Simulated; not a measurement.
Results of r²SCAN (plane waves, PAW) for antifluorite Mg2Si.

Numerical settings: plane-wave cutoff 560 eV, 10×10×10 k mesh, Fermi–Dirac smearing 0.01 eV, scalar-relativistic PAW data made under PBE.

Response to compression and expansion:

| V (Å³/atom) | P (GPa) | direct gap at Γ (eV) | smallest gap on the k mesh (eV) |
|---|---|---|---|
| 19.942 | 4.07 | 2.908 | 0.373 |
| 20.366 | 2.58 | 2.769 | 0.399 |
| 20.791 | 1.23 | 2.634 | 0.424 |
| 21.215 | 0.00 | 2.503 | 0.446 |
| 21.639 | -1.10 | 2.377 | 0.468 |
| 22.064 | -2.11 | 2.254 | 0.488 |
| 22.488 | -3.02 | 2.134 | 0.506 |

The fundamental gap (0.45 eV at the equilibrium volume, with added k points) lies elsewhere than Γ–Γ.

Measured, for comparison: band gap 0.77 eV (temperature not stated, no zero-point or thermal correction, indirect, Γ–X; as tabulated in Ryu et al. (2019), arXiv:1905.06140).

The program is a quantum-chemistry and plane-wave code.
